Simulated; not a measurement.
**Bulk modulus B0 of some III–V compounds**

Method: PBEsol (plane waves, PAW). References are measured values corrected to a static lattice or taken at low temperature (these still hold zero-point motion).

Values in GPa.

```tsv
solid	reference	PBEsol	error (%)
zinc-blende BP	176 (168–176)	170	-3.4
zinc-blende InP	72	66.8	-7.2
zinc-blende AlAs	75	72.1	-3.9
zinc-blende InSb	46.1	42.8	-7.2
zinc-blende GaP	89.6	84.9	-5.2
zinc-blende InAs	58.6	55.7	-4.9
cubic BN	410 (388–410)	386	-5.9
zinc-blende GaAs	76.7	69.2	-9.8
```

Over these 8 solids the mean error is -5.9 %, the mean absolute error 5.9 % (median 5.5 %), and the worst case zinc-blende GaAs at -9.8 %; the value is too low in 8 of 8 cases.

All these references are brought to a static lattice.

Spin–orbit coupling is left out, also for the solids with elements from indium on (zinc-blende InP, zinc-blende InSb, zinc-blende InAs); its size isn't shown.

Brackets give the range of our sources, which can hold other temperatures.

Differences are worked out from the printed values.

Each level is taken at its own relaxed cell. Caveats: the gap of the solid is closed in this run (zinc-blende InSb, zinc-blende InAs). The program's density-functional and Hartree–Fock values are scalar-relativistic unless marked +SOC, with PAW data made under PBE.

Not in this set, of the III–V compounds with a reference value in our tables and a result at some level: 3 for a reference at room or unstated temperature (wurtzite AlN, zinc-blende BAs, zinc-blende GaSb); 1 for a high-temperature or high-pressure phase (wurtzite BN); 1 for sources at odds (wurtzite GaN). These can be a level's worst cases. At least 2 more with a reference value are held back for tests. Layered and molecular crystals are counted apart.

References as tabulated in Mejia-Rodriguez and Trickey (2018), arXiv:1807.09216; Goldzak et al. (2022), arXiv:2208.04865.
